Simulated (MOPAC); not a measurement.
Input for MOPAC: PM7 on NH2 (SMILES [NH2]), 2S+1 = 2, a point of a bond scan (R = 2.365 Å).

```
PM7 1SCF PRECISE CHARGE=0 UHF MS=0.5 THREADS=1
H2N

N     -0.00062152 1     0.14186962 1     0.00000000 1
H     -1.84847724 1    -1.33460439 1     0.00000000 1
H      0.80838769 1    -0.49301171 1     0.00000000 1
```

Program output:

```
*******************************************************************************
 **                                                                           **
 **                              MOPAC v23.2.5                                **
 **                                                                           **
 *******************************************************************************
 ** MOPAC's Digital Object Identifier: https://doi.org/10.5281/zenodo.6511958 **
 **                                                                           **
 ** Please cite the open-source release paper for use of this MOPAC version:  **
 ** J. E. Moussa and J. J. P. Stewart (2026)                                  **
 ** MOPAC: An open-source semiempirical molecular orbital program             **
 ** J. Open Source Softw., 11(119), 8025, https://doi.org/10.21105/joss.08025 **
 *******************************************************************************

                              PM7 CALCULATION RESULTS

 *******************************************************************************
 *  PM7        - The PM7 Hamiltonian to be used
 *  UHF        - UNRESTRICTED HARTREE-FOCK CALCULATION
 *
 *
 *
 *                 CHARGE ON SYSTEM = 0
 *
 *
 *
 *  MS=        - IN MECI, MAGNETIC COMPONENT OF SPIN =  0.5
 *  PRECISE    - TIGHTER CRITERIA TO BE USED
 *  1SCF       - DO 1 SCF AND THEN STOP
 *  THREADS=1  - MULTI-THREADING NOT USED
 *  T=         - A TIME OF 172800.0 SECONDS REQUESTED
 *  DUMP=N     - RESTART FILE WRITTEN EVERY 7200.0 SECONDS REQUESTED
 *******************************************************************************
PM7 1SCF PRECISE CHARGE=0 UHF MS=0.5 THREADS=1
 H2N

   ATOM   CHEMICAL          X               Y               Z
  NUMBER   SYMBOL      (ANGSTROMS)     (ANGSTROMS)     (ANGSTROMS)

     1       N         -0.00062152  *   0.14186962  *   0.00000000  *
     2       H         -1.84847724  *  -1.33460439  *   0.00000000  *
     3       H          0.80838769  *  -0.49301171  *   0.00000000  *



          CARTESIAN COORDINATES

    NO.       ATOM           X           Y           Z

     1         N         -0.0006      0.1419      0.0000
     2         H         -1.8485     -1.3346      0.0000
     3         H          0.8084     -0.4930      0.0000

 General Reference for PM7:
 "Optimization of Parameters for Semiempirical Methods VI: More Modifications to the
 NDDO Approximations and Re-optimization of Parameters", J. J. P. Stewart, J. Mol. Mod., 1:32, 19 (2013)
 https://link.springer.com/article/10.1007/s00894-012-1667-x

           Empirical Formula: H2 N  =     3 atoms



      MOLECULAR POINT GROUP   :   Cs


          UHF CALCULATION, NO. OF ALPHA ELECTRONS =    4
                           NO. OF BETA  ELECTRONS =    3

 -------------------------------------------------------------------------------
 PM7 1SCF PRECISE CHARGE=0 UHF MS=0.5 THREADS=1
 H2N



     1SCF WAS SPECIFIED, SO BFGS WAS NOT USED
     SCF FIELD WAS ACHIEVED


                              PM7 CALCULATION
                                                       MOPAC v23.2.5 Linux




          FINAL HEAT OF FORMATION =        131.00302 KCAL/MOL =     548.11665 KJ/MOL


          COSMO AREA              =         56.92 SQUARE ANGSTROMS
          COSMO VOLUME            =         36.00 CUBIC ANGSTROMS

          IONIZATION POTENTIAL    =         10.880062 EV
          ALPHA SOMO LUMO (EV)    =        -13.270  3.160
          BETA  SOMO LUMO (EV)    =        -10.880 -0.007
          NO. OF ALPHA ELECTRONS  =          4
          NO. OF BETA  ELECTRONS  =          3
          MOLECULAR WEIGHT        =         16.0225         POINT GROUP:  Cs

          MOLECULAR DIMENSIONS (Angstroms)

            Atom       Atom       Distance
            H     3    H     2     2.78697
            H     2    N     1     0.84954
            N     1    H     2     0.00000


          SCF CALCULATIONS        =          1





   ATOM   CHEMICAL          X               Y               Z
  NUMBER   SYMBOL      (ANGSTROMS)     (ANGSTROMS)     (ANGSTROMS)

     1       N         -0.00062152  *   0.14186962  *   0.00000000  *
     2       H         -1.84847724  *  -1.33460439  *   0.00000000  *
     3       H          0.80838769  *  -0.49301171  *   0.00000000  *

                             CARTESIAN COORDINATES

   1    N       -0.000621520     0.141869620     0.000000000
   2    H       -1.848477240    -1.334604390     0.000000000
   3    H        0.808387690    -0.493011710     0.000000000


           Empirical Formula: H2 N  =     3 atoms



      MOLECULAR POINT GROUP   :   Cs


          ALPHA EIGENVALUES
 -32.15661 -14.91473 -13.26994 -13.26973   3.16037   4.53398


           BETA EIGENVALUES
 -27.23605 -12.85734 -10.88006  -0.00728   0.00598   5.36898


              NET ATOMIC CHARGES AND DIPOLE CONTRIBUTIONS

  ATOM NO.   TYPE          CHARGE      No. of ELECS.   s-Pop       p-Pop
    1          N          -0.215963        5.2160     1.90276     3.31320
    2          H           0.010418        0.9896     0.98958
    3          H           0.205545        0.7945     0.79445
 DIPOLE           X         Y         Z       TOTAL
 POINT-CHG.     0.706    -0.701     0.000     0.995
 HYBRID         0.661    -0.545    -0.000     0.857
 SUM            1.367    -1.246    -0.000     1.850


          ATOMIC ORBITAL ELECTRON POPULATIONS

     Atom    s        px        py        pz
    1  N   1.90276   1.18877   1.12443   1.00000
    2  H   0.98958
    3  H   0.79445


                    (SZ)    =    0.500000
                    (S**2)  =    1.726523


          ATOMIC ORBITAL SPIN POPULATIONS

    Atom   Total    s     px     py     pz
         Atomic
    1  N  2.0721  0.014  0.423  0.635  1.000
    2  H -0.9813 -0.981
    3  H -0.0908 -0.091

 **********************
 *                    *
 * JOB ENDED NORMALLY *
 *                    *
 **********************




 == MOPAC DONE ==
```

The run finished. Its determinant has ⟨S²⟩ = 1.73, a mixture of spin states.

Cost: very roughly 0.010 core-seconds.
